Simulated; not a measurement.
**Si₂− (doublet): PBE, r2SCAN, PBE0, B3LYP, wB97M-V, B2PLYP, RPA-PBE over vertical spin and charge gaps, aug-cc-pVTZ**

How well do these functionals follow the top wave-function level for Si₂− (doublet) over vertical spin and charge gaps?

Method: aug-cc-pVTZ, all electrons in the functionals, frozen cores in the correlation of double hybrids and RPA; program: unnamed code, Gaussian basis.

To be run: PBE, r2SCAN, PBE0, B3LYP, wB97M-V, B2PLYP, RPA-PBE, at charge -1, doublet; charge -1, quartet; charge 0, singlet; charge 0, triplet.

5 further runs of the same task are left out: 5 set aside as unsound or not needed.

**1. What is computed**

The geometry is a PBE0/def2-TZVPD stationary point (not a proven minimum).

2 atoms, charge -1, spin multiplicity 2.

Atoms are counted from 1 here; the program's logs count them from 0.

Bond lengths: Si1–Si2 2.172 Å.

No dispersion term is added; wB97M-V holds VV10 nonlocal correlation. B3LYP takes the VWN-RPA correlation.

The geometry shown and the zero of energy belong to the point charge -1, doublet. The yardstick, UCCSD(T), and other wave-function levels (R restricted, U unrestricted, valence and pair active spaces) come from earlier runs.

**2. PBE, charge -1, doublet**

in.yaml

```yaml
crystal:
  periodic: [false, false, false]
  atoms:
    - {symbol: Si, position_ang: [0.000000, 0.000000, 0.000000]}
    - {symbol: Si, position_ang: [0.000000, 0.000000, 2.171800]}
basis:
  gaussian: {orbitals: aug-cc-pVTZ}
total_charge: -1
magnetization: {spin_polarized: true, initial_magnetization: 1}
hamiltonian: {xc: {name: PBE}}
output: {orbitals: {seedname: orbitals}}
```

On the command line:

```
$ dft run in.yaml --threads 2 --pin off --events-out ev --progress --plain --max-ram 24576MiB --backend cuda --devices 0, --max-vram 18GiB
```

Log (excerpt; [...] marks lines left out):

```text
Functional definition: PBE
  name "PBE"
  cite "Perdew, Burke & Ernzerhof, Phys. Rev. Lett. 77, 3865 (1996) doi:10.1103/PhysRevLett.77.3865"
  parent pbe
[...]
668 factors; their error is unknown
[...]
mean field -15746.12148084 eV, -578.6592913165 hartree, gradient 4.5e-6 eV, S^2 0.759047; 10 other end points of the search recorded, 0 dependent functions left out
reference -15746.12151415 eV, -578.6592925405 hartree; 15, 14 occupied and 85, 86 virtual orbitals, 668 factors
Total energy: -15746.12151415 eV, -578.6592925405 hartree
```

It took 13 s on 1 × H100 (card shared with other runs) with 2 threads of AMD EPYC 7R13, shared host; peak host memory 0.75 GiB.

From the report: ⟨S²⟩ of the determinant 0.759 (pure doublet: 0.75).

**3. PBE, charge -1, quartet**

in.yaml, as its differences from that of step 2:

```diff
@@ -8,3 +8,3 @@
 total_charge: -1
-magnetization: {spin_polarized: true, initial_magnetization: 1}
+magnetization: {spin_polarized: true, initial_magnetization: 3}
 hamiltonian: {xc: {name: PBE}}
```

Launched as before.

Log (excerpt; [...] marks lines left out):

```text
Functional definition: PBE
  name "PBE"
  cite "Perdew, Burke & Ernzerhof, Phys. Rev. Lett. 77, 3865 (1996) doi:10.1103/PhysRevLett.77.3865"
  parent pbe
[...]
668 factors; their error is unknown
[...]
mean field -15744.54182014 eV, -578.6012398565 hartree, gradient 2.8e-6 eV, S^2 3.758059; 15 other end points of the search recorded, 0 dependent functions left out
reference -15744.54185389 eV, -578.6012410967 hartree; 16, 13 occupied and 84, 87 virtual orbitals, 668 factors
Total energy: -15744.54185389 eV, -578.6012410967 hartree
```

Run time: 17 s. Hardware: 1 × H100 (card shared with other runs) with 2 threads of AMD EPYC 7R13, shared host; peak host memory 0.75 GiB.

From the report: ⟨S²⟩ of the determinant 3.758 (pure quartet: 3.75).

From charge -1, doublet: +36.4 kcal/mol.

**4. PBE, charge 0, singlet**

in.yaml, as its differences from that of step 3:

```diff
@@ -7,4 +7,3 @@
   gaussian: {orbitals: aug-cc-pVTZ}
-total_charge: -1
-magnetization: {spin_polarized: true, initial_magnetization: 3}
+magnetization: {spin_polarized: true, initial_magnetization: 0}
 hamiltonian: {xc: {name: PBE}}
```

On the command line:

```
$ dft run in.yaml --threads 1 --pin off --events-out ev --progress --plain --max-ram 4096MiB --backend cpu
```

Log (excerpt; [...] marks lines left out):

```text
Functional definition: PBE
  name "PBE"
  cite "Perdew, Burke & Ernzerhof, Phys. Rev. Lett. 77, 3865 (1996) doi:10.1103/PhysRevLett.77.3865"
  parent pbe
[...]
668 factors; their error is unknown
[...]
mean field -15743.82341761 eV, -578.5748390502 hartree, gradient 2.0e-6 eV, S^2 1.015668; 22 other end points of the search recorded, 0 dependent functions left out
reference -15743.82346580 eV, -578.5748408214 hartree; 14, 14 occupied and 86, 86 virtual orbitals, 668 factors
Total energy: -15743.82346580 eV, -578.5748408214 hartree
```

It took 36 s on 1 thread of AMD EPYC 7R13, shared host.

From the report: ⟨S²⟩ of the determinant 1.016 (pure singlet: 0.00). The determinant is far from a pure spin state, so its energy mixes those of several spin states (harmless only where they are near-degenerate, as at dissociation).

From charge -1, doublet: +53.0 kcal/mol.

**5. PBE, charge 0, triplet**

in.yaml, as its differences from that of step 4:

```diff
@@ -7,3 +7,3 @@
   gaussian: {orbitals: aug-cc-pVTZ}
-magnetization: {spin_polarized: true, initial_magnetization: 0}
+magnetization: {spin_polarized: true, initial_magnetization: 2}
 hamiltonian: {xc: {name: PBE}}
```

On the command line:

```
$ dft run in.yaml --threads 2 --pin off --events-out ev --progress --plain --max-ram 24576MiB --backend cuda --devices 0, --max-vram 18GiB
```

Log (excerpt; [...] marks lines left out):

```text
Functional definition: PBE
  name "PBE"
  cite "Perdew, Burke & Ernzerhof, Phys. Rev. Lett. 77, 3865 (1996) doi:10.1103/PhysRevLett.77.3865"
  parent pbe
[...]
668 factors; their error is unknown
[...]
mean field -15743.98556821 eV, -578.5807979750 hartree, gradient 6.6e-6 eV, S^2 2.008089; 12 other end points of the search recorded, 0 dependent functions left out
reference -15743.98561693 eV, -578.5807997654 hartree; 15, 13 occupied and 85, 87 virtual orbitals, 668 factors
Total energy: -15743.98561693 eV, -578.5807997654 hartree
```

Run time: 9 s. Hardware: 1 × H100 (card shared with other runs) with 2 threads of AMD EPYC 7R13, shared host; peak host memory 0.75 GiB.

From the report: ⟨S²⟩ of the determinant 2.008 (pure triplet: 2.00).

From charge -1, doublet: +49.3 kcal/mol.

**6. r2SCAN, charge -1, doublet**

in.yaml

```yaml
crystal:
  periodic: [false, false, false]
  atoms:
    - {symbol: Si, position_ang: [0.000000, 0.000000, 0.000000]}
    - {symbol: Si, position_ang: [0.000000, 0.000000, 2.171800]}
basis:
  gaussian: {orbitals: aug-cc-pVTZ}
total_charge: -1
magnetization: {spin_polarized: true, initial_magnetization: 1}
hamiltonian: {xc: {name: r2SCAN}}
output: {forces: true}
```

Launched as before.

Log (excerpt; [...] marks lines left out):

```text
Functional definition: r2SCAN
  name "r2SCAN"
  cite "Furness, Kaplan, Ning, Perdew & Sun, J. Phys. Chem. Lett. 11, 8208 (2020) doi:10.1021/acs.jpclett.0c02405"
  cite "Furness, Kaplan, Ning, Perdew & Sun, J. Phys. Chem. Lett. 11, 9248 (2020) doi:10.1021/acs.jpclett.0c03077"
  parent r2scan
[...]
668 factors; their error is unknown
[...]
mean field -15752.52367311 eV, -578.8945675426 hartree, gradient 4.9e-6 eV, S^2 0.767639; 10 other end points of the search recorded, 0 dependent functions left out
[...]
reference -15752.52372836 eV, -578.8945695730 hartree; 15, 14 occupied and 85, 86 virtual orbitals, 668 factors
Total energy: -15752.52372836 eV, -578.8945695730 hartree
Atom 0 at     0.000000     0.000000     0.000000 Å, force    -0.000000     0.000000    -0.004128 eV/Å
Atom 1 at     0.000000     0.000000     2.171800 Å, force     0.000000    -0.000000     0.004128 eV/Å
Dipole moment:     0.190282     0.000000     0.000000 e Å
```

Run time: 13 s. Hardware: 1 × H100 (card shared with other runs) with 2 threads of AMD EPYC 7R13, shared host; peak host memory 0.76 GiB.

From the report: ⟨S²⟩ of the determinant 0.768 (pure doublet: 0.75).

**7. r2SCAN, charge -1, quartet**

in.yaml, as its differences from that of step 6:

```diff
@@ -8,3 +8,3 @@
 total_charge: -1
-magnetization: {spin_polarized: true, initial_magnetization: 1}
+magnetization: {spin_polarized: true, initial_magnetization: 3}
 hamiltonian: {xc: {name: r2SCAN}}
```

Launched as before.

Log (excerpt; [...] marks lines left out):

```text
Functional definition: r2SCAN
  name "r2SCAN"
  cite "Furness, Kaplan, Ning, Perdew & Sun, J. Phys. Chem. Lett. 11, 8208 (2020) doi:10.1021/acs.jpclett.0c02405"
  cite "Furness, Kaplan, Ning, Perdew & Sun, J. Phys. Chem. Lett. 11, 9248 (2020) doi:10.1021/acs.jpclett.0c03077"
  parent r2scan
[...]
668 factors; their error is unknown
[...]
mean field -15751.00534387 eV, -578.8387699722 hartree, gradient 4.3e-6 eV, S^2 3.765738; 13 other end points of the search recorded, 0 dependent functions left out
[...]
reference -15751.00539539 eV, -578.8387718657 hartree; 16, 13 occupied and 84, 87 virtual orbitals, 668 factors
Total energy: -15751.00539539 eV, -578.8387718657 hartree
Atom 0 at     0.000000     0.000000     0.000000 Å, force     0.000000     0.000000    -1.539128 eV/Å
Atom 1 at     0.000000     0.000000     2.171800 Å, force     0.000000    -0.000000     1.539128 eV/Å
Dipole moment:    -0.000000    -0.000000     0.000000 e Å
```

Run time: 10 s. Hardware: 1 × H100 (card shared with other runs) with 2 threads of AMD EPYC 7R13, shared host; peak host memory 0.76 GiB.

From the report: ⟨S²⟩ of the determinant 3.766 (pure quartet: 3.75).

From charge -1, doublet: +35.0 kcal/mol.

**8. r2SCAN, charge 0, singlet**

in.yaml

```yaml
crystal:
  periodic: [false, false, false]
  atoms:
    - {symbol: Si, position_ang: [0.000000, 0.000000, 0.000000]}
    - {symbol: Si, position_ang: [0.000000, 0.000000, 2.171800]}
basis:
  gaussian: {orbitals: aug-cc-pVTZ}
magnetization: {spin_polarized: true, initial_magnetization: 0}
hamiltonian: {xc: {name: r2SCAN}}
```

On the command line:

```
$ dft run in.yaml --threads 1 --pin off --events-out ev --progress --plain --max-ram 4096MiB --backend cpu
```

Log (excerpt; [...] marks lines left out):

```text
Functional definition: r2SCAN
  name "r2SCAN"
  cite "Furness, Kaplan, Ning, Perdew & Sun, J. Phys. Chem. Lett. 11, 8208 (2020) doi:10.1021/acs.jpclett.0c02405"
  cite "Furness, Kaplan, Ning, Perdew & Sun, J. Phys. Chem. Lett. 11, 9248 (2020) doi:10.1021/acs.jpclett.0c03077"
  parent r2scan
[...]
668 factors; their error is unknown
[...]
mean field -15750.27431357 eV, -578.8119051045 hartree, gradient 2.6e-6 eV, S^2 1.052898; 21 other end points of the search recorded, 0 dependent functions left out
reference -15750.27433183 eV, -578.8119057754 hartree; 14, 14 occupied and 86, 86 virtual orbitals, 668 factors
Total energy: -15750.27433183 eV, -578.8119057754 hartree
```

Wall time 86 s (1 thread of AMD EPYC 7R13, shared host).

From the report: ⟨S²⟩ of the determinant 1.053 (pure singlet: 0.00). The determinant is far from a pure spin state, so its energy mixes those of several spin states (harmless only where they are near-degenerate, as at dissociation).

From charge -1, doublet: +51.9 kcal/mol.

**9. r2SCAN, charge 0, triplet**

in.yaml, as its differences from that of step 8:

```diff
@@ -7,3 +7,4 @@
   gaussian: {orbitals: aug-cc-pVTZ}
-magnetization: {spin_polarized: true, initial_magnetization: 0}
+magnetization: {spin_polarized: true, initial_magnetization: 2}
 hamiltonian: {xc: {name: r2SCAN}}
+output: {forces: true}
```

On the command line:

```
$ dft run in.yaml --threads 2 --pin off --events-out ev --progress --plain --max-ram 24576MiB --backend cuda --devices 0, --max-vram 18GiB
```

Log (excerpt; [...] marks lines left out):

```text
Functional definition: r2SCAN
  name "r2SCAN"
  cite "Furness, Kaplan, Ning, Perdew & Sun, J. Phys. Chem. Lett. 11, 8208 (2020) doi:10.1021/acs.jpclett.0c02405"
  cite "Furness, Kaplan, Ning, Perdew & Sun, J. Phys. Chem. Lett. 11, 9248 (2020) doi:10.1021/acs.jpclett.0c03077"
  parent r2scan
[...]
668 factors; their error is unknown
[...]
mean field -15750.35010042 eV, -578.8146902197 hartree, gradient 5.0e-6 eV, S^2 2.022011; 9 other end points of the search recorded, 0 dependent functions left out
[...]
reference -15750.35011903 eV, -578.8146909035 hartree; 15, 13 occupied and 85, 87 virtual orbitals, 668 factors
Total energy: -15750.35011903 eV, -578.8146909035 hartree
Atom 0 at     0.000000     0.000000     0.000000 Å, force    -0.000000     0.000000    -0.852143 eV/Å
Atom 1 at     0.000000     0.000000     2.171800 Å, force     0.000000    -0.000000     0.852143 eV/Å
Dipole moment:     0.042623    -0.165419     0.000000 e Å
```

Wall time 16 s (1 × H100 (card shared with other runs) with 2 threads of AMD EPYC 7R13, shared host); peak host memory 0.77 GiB.

From the report: ⟨S²⟩ of the determinant 2.022 (pure triplet: 2.00).

From charge -1, doublet: +50.1 kcal/mol.

**10. PBE0, charge -1, doublet**

in.yaml

```yaml
crystal:
  periodic: [false, false, false]
  atoms:
    - {symbol: Si, position_ang: [0.000000, 0.000000, 0.000000]}
    - {symbol: Si, position_ang: [0.000000, 0.000000, 2.171800]}
basis:
  gaussian: {orbitals: aug-cc-pVTZ}
total_charge: -1
magnetization: {spin_polarized: true, initial_magnetization: 1}
hamiltonian: {xc: {name: PBE0}}
output: {forces: true, orbitals: {seedname: orbitals}}
```

The command is unchanged.

Log (excerpt; [...] marks lines left out):

```text
Functional definition: PBE0
  name "PBE0"
  cite "Adamo & Barone, J. Chem. Phys. 110, 6158 (1999) doi:10.1063/1.478522"
  cite "Perdew, Burke & Ernzerhof, Phys. Rev. Lett. 77, 3865 (1996) doi:10.1103/PhysRevLett.77.3865"
  parent pbe
[...]
708 factors; their error is unknown
[...]
mean field -15747.36326463 eV, -578.7049260291 hartree, gradient 1.7e-6 eV, S^2 0.755407; 8 other end points of the search recorded, 0 dependent functions left out
[...]
reference -15747.36329106 eV, -578.7049270001 hartree; 15, 14 occupied and 85, 86 virtual orbitals, 708 factors
Total energy: -15747.36329106 eV, -578.7049270001 hartree
Atom 0 at     0.000000     0.000000     0.000000 Å, force     0.000000     0.000000    -0.180107 eV/Å
Atom 1 at     0.000000     0.000000     2.171800 Å, force    -0.000000    -0.000000     0.180107 eV/Å
Dipole moment:    -0.000000     0.000000     0.000000 e Å
```

Run time: 14 s. Hardware: 1 × H100 (card shared with other runs) with 2 threads of AMD EPYC 7R13, shared host; peak host memory 0.77 GiB.

From the report: ⟨S²⟩ of the determinant 0.755 (pure doublet: 0.75).

Orbitals, density, ELF and potential are computed afterwards from the orbital file.

Frontier orbitals at PBE0/aug-cc-pVTZ (alpha spin), with the share of their density that lies nearest to each atom:

| orbital | energy (eV) | lies on |
| --- | --- | --- |
| HOMO | -0.61 | Si1, Si2 about 50 % each |
| LUMO | 2.83 | Si1, Si2 about 50 % each |

ELF in a plane through or near 2 of the atoms.

Values, 10 rows by 14 columns:
```
0.00 0.01 0.03 0.05 0.04 0.04 0.05 0.05 0.04 0.04 0.05 0.04 0.02 0.00
0.02 0.14 0.27 0.32 0.23 0.16 0.15 0.15 0.16 0.19 0.29 0.32 0.23 0.06
0.09 0.42 0.62 0.67 0.53 0.35 0.31 0.32 0.33 0.43 0.62 0.68 0.57 0.24
0.31 0.77 0.90 0.92 0.72 0.41 0.56 0.65 0.44 0.50 0.87 0.92 0.87 0.57
0.50 0.89 0.96 0.92 0.20 0.48 0.28 0.79 0.26 0.55 0.50 0.97 0.95 0.75
0.54 0.91 0.97 0.86 0.63 0.77 0.14 0.75 0.61 0.66 0.27 0.97 0.96 0.78
0.42 0.85 0.94 0.94 0.32 0.13 0.54 0.76 0.19 0.15 0.78 0.95 0.93 0.69
0.19 0.62 0.80 0.84 0.70 0.45 0.45 0.49 0.44 0.56 0.79 0.84 0.76 0.41
0.06 0.31 0.50 0.56 0.43 0.28 0.25 0.25 0.26 0.34 0.51 0.56 0.45 0.17
0.00 0.04 0.10 0.14 0.11 0.08 0.09 0.09 0.08 0.09 0.13 0.13 0.08 0.02
```
The map spans 7.4 Å across and 5.2 Å up, centred on the molecule. Atoms in the plane (x, y in Å): Si1 (-1.1, 0.0), Si2 (1.1, 0.0).

On the surface of density 0.002 e/bohr³ the electrostatic potential runs from -5.32 to -4.05 V.

The spin density lies nearest to Si1, Si2 about 50 % each.

**11. PBE0, charge -1, quartet**

in.yaml, as its differences from that of step 10:

```diff
@@ -8,3 +8,3 @@
 total_charge: -1
-magnetization: {spin_polarized: true, initial_magnetization: 1}
+magnetization: {spin_polarized: true, initial_magnetization: 3}
 hamiltonian: {xc: {name: PBE0}}
```

The command is unchanged.

Log (excerpt; [...] marks lines left out):

```text
Functional definition: PBE0
  name "PBE0"
  cite "Adamo & Barone, J. Chem. Phys. 110, 6158 (1999) doi:10.1063/1.478522"
  cite "Perdew, Burke & Ernzerhof, Phys. Rev. Lett. 77, 3865 (1996) doi:10.1103/PhysRevLett.77.3865"
  parent pbe
[...]
708 factors; their error is unknown
[...]
mean field -15745.81199851 eV, -578.6479180506 hartree, gradient 2.3e-6 eV, S^2 3.761185; 14 other end points of the search recorded, 0 dependent functions left out
[...]
reference -15745.81202551 eV, -578.6479190427 hartree; 16, 13 occupied and 84, 87 virtual orbitals, 708 factors
Total energy: -15745.81202551 eV, -578.6479190427 hartree
Atom 0 at     0.000000     0.000000     0.000000 Å, force     0.000000     0.000000    -1.535315 eV/Å
Atom 1 at     0.000000     0.000000     2.171800 Å, force    -0.000000    -0.000000     1.535315 eV/Å
Dipole moment:    -0.000000    -0.000000     0.000000 e Å
```

Wall time 11 s (1 × H100 (card shared with other runs) with 2 threads of AMD EPYC 7R13, shared host); peak host memory 0.77 GiB.

From the report: ⟨S²⟩ of the determinant 3.761 (pure quartet: 3.75).

From charge -1, doublet: +35.8 kcal/mol.

**12. PBE0, charge 0, singlet**

in.yaml

```yaml
crystal:
  periodic: [false, false, false]
  atoms:
    - {symbol: Si, position_ang: [0.000000, 0.000000, 0.000000]}
    - {symbol: Si, position_ang: [0.000000, 0.000000, 2.171800]}
basis:
  gaussian: {orbitals: aug-cc-pVTZ}
magnetization: {spin_polarized: true, initial_magnetization: 0}
hamiltonian: {xc: {name: PBE0}}
output: {orbitals: {seedname: orbitals}}
```

On the command line:

```
$ dft run in.yaml --threads 1 --pin off --events-out ev --progress --plain --max-ram 4096MiB --backend cpu
```

Log (excerpt; [...] marks lines left out):

```text
Functional definition: PBE0
  name "PBE0"
  cite "Adamo & Barone, J. Chem. Phys. 110, 6158 (1999) doi:10.1063/1.478522"
  cite "Perdew, Burke & Ernzerhof, Phys. Rev. Lett. 77, 3865 (1996) doi:10.1103/PhysRevLett.77.3865"
  parent pbe
[...]
708 factors; their error is unknown
[...]
mean field -15745.09258025 eV, -578.6214799171 hartree, gradient 1.7e-6 eV, S^2 1.023460; 19 other end points of the search recorded, 0 dependent functions left out
reference -15745.09261411 eV, -578.6214811613 hartree; 14, 14 occupied and 86, 86 virtual orbitals, 708 factors
Total energy: -15745.09261411 eV, -578.6214811613 hartree
```

Wall time 40 s (1 thread of AMD EPYC 7R13, shared host).

From the report: ⟨S²⟩ of the determinant 1.023 (pure singlet: 0.00). The determinant is far from a pure spin state, so its energy mixes those of several spin states (harmless only where they are near-degenerate, as at dissociation).

From charge -1, doublet: +52.4 kcal/mol.

The fields below are evaluated on a grid from the run's orbitals.

Frontier orbitals at PBE0/aug-cc-pVTZ (alpha spin), with the share of their density that lies nearest to each atom:

| orbital | energy (eV) | lies on |
| --- | --- | --- |
| HOMO-1 | -6.74 | Si1, Si2 about 50 % each |
| HOMO | -6.01 | Si1, Si2 about 50 % each |
| LUMO | -3.98 | Si1, Si2 about 50 % each |

ELF in a plane through or near 2 of the atoms.

Ten even steps from ' ' (0.00) to '@' (0.98):
```
                                                        
                    ................                    
        ....::::::::::::::----::::::::::::::....        
    ..::--==++++========================++++==--::..    
    ..--==******++++====++++++++====++++******====..    
  ..==**##%%%%%%##********####********##%%%%%%##**==..  
  --**%%@@@@@@%%##++++**##%%%%##**++++##%%@@@@%%%%**--  
..++%%@@@@@@@@%%::  ..::##%%%%**::..  --%%@@@@@@@@%%++..
::**%%@@@@@@@@==::**==::--%%%%==::==++::++@@@@@@@@%%**::
::**@@@@@@@@%%--**####++..%%##--**%%##==::@@@@@@@@@@**::
::##@@@@@@@@%%--**####++..%%##::**##**==::@@@@@@@@@@**::
::**@@@@@@@@@@==::##++::::%%##----++**::++@@@@@@@@@@**::
..++%%@@@@@@@@%%--....::++####++::....==%%@@@@@@@@%%++::
..==##@@@@@@@@@@%%**++++********++++**%%@@@@@@@@@@##==..
  ::**%%@@@@@@@@%%##**++++++++++++**##%%@@@@@@%%%%**::  
  ..--**##%%%%%%##**++++==----==++++**##%%%%%%##**--..  
    ::==++######**++====--------====++**######++==::    
      ..::========----::::::::::::----========::..      
          ....::::....................::::....          
                                                        
```
The map spans 7.4 Å across and 5.2 Å up, centred on the molecule. Atoms in the plane (x, y in Å): Si1 (-1.1, 0.0), Si2 (1.1, 0.0).

On the surface of density 0.002 e/bohr³ the electrostatic potential runs from -0.38 to 0.97 V.

The spin density lies nearest to Si1, Si2 about 50 % each (both signs).

**13. PBE0, charge 0, triplet**

in.yaml

```yaml
crystal:
  periodic: [false, false, false]
  atoms:
    - {symbol: Si, position_ang: [0.000000, 0.000000, 0.000000]}
    - {symbol: Si, position_ang: [0.000000, 0.000000, 2.171800]}
basis:
  gaussian: {orbitals: aug-cc-pVTZ}
magnetization: {spin_polarized: true, initial_magnetization: 2}
hamiltonian: {xc: {name: PBE0}}
output: {forces: true, orbitals: {seedname: orbitals}}
```

On the command line:

```
$ dft run in.yaml --threads 2 --pin off --events-out ev --progress --plain --max-ram 24576MiB --backend cuda --devices 0, --max-vram 18GiB
```

Log (excerpt; [...] marks lines left out):

```text
Functional definition: PBE0
  name "PBE0"
  cite "Adamo & Barone, J. Chem. Phys. 110, 6158 (1999) doi:10.1063/1.478522"
  cite "Perdew, Burke & Ernzerhof, Phys. Rev. Lett. 77, 3865 (1996) doi:10.1103/PhysRevLett.77.3865"
  parent pbe
[...]
708 factors; their error is unknown
[...]
mean field -15745.29135746 eV, -578.6287848447 hartree, gradient 9.2e-9 eV, S^2 2.007886; 3 other end points of the search recorded, 0 dependent functions left out
[...]
reference -15745.29139037 eV, -578.6287860541 hartree; 15, 13 occupied and 85, 87 virtual orbitals, 708 factors
Total energy: -15745.29139037 eV, -578.6287860541 hartree
Atom 0 at     0.000000     0.000000     0.000000 Å, force     0.000000     0.000000    -1.413800 eV/Å
Atom 1 at     0.000000     0.000000     2.171800 Å, force    -0.000000    -0.000000     1.413800 eV/Å
Dipole moment:    -0.000000     0.000000     0.000000 e Å
```

Run time: 7 s. Hardware: 1 × H100 (card shared with other runs) with 2 threads of AMD EPYC 7R13, shared host; peak host memory 0.77 GiB.

From the report: ⟨S²⟩ of the determinant 2.008 (pure triplet: 2.00).

From charge -1, doublet: +47.8 kcal/mol.

[end of part 1 of 3]
